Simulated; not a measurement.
With PBE in a plane-wave PAW code, Si$_{2}$Mo in the MoSi2 or CaC2 type structure (I4/mmm) relaxes to a = 3.217 Å, c = 7.873 Å. Its formation energy from the elements is -0.50 eV/atom, with no fitted shifts.

Electronic character: metallic (no gap).

Measured, for comparison: a (Å) 3.205 [temperature not stated; as given in Orest Pavlosiuk, Przemysław Wojciech Swatek, Jian-Ping Wang et al., Physical review. B. (2022), arXiv:2202.05362] against 3.217; c (Å) 7.845 [temperature not stated; as given in Orest Pavlosiuk, Przemysław Wojciech Swatek, Jian-Ping Wang et al., Physical review. B. (2022), arXiv:2202.05362] against 7.873; ΔH_f (eV/atom) -0.50 [room temperature; 298 K; as given in Amanda Wang, Ryan Kingsbury, Matthew McDermott et al., Scientific Reports (2021), doi:10.1038/s41598-021-94550-5] against -0.50. The calculation is for a static lattice.

The cell was relaxed with PBE under the symmetry of its start. The run is not spin-polarised. The references are the lowest solids computed at this level, not always the standard phases. Scalar-relativistic: spin–orbit coupling is off unless named, which matters more the heavier the elements.

Potentials: the later of the program's two PAW sets.
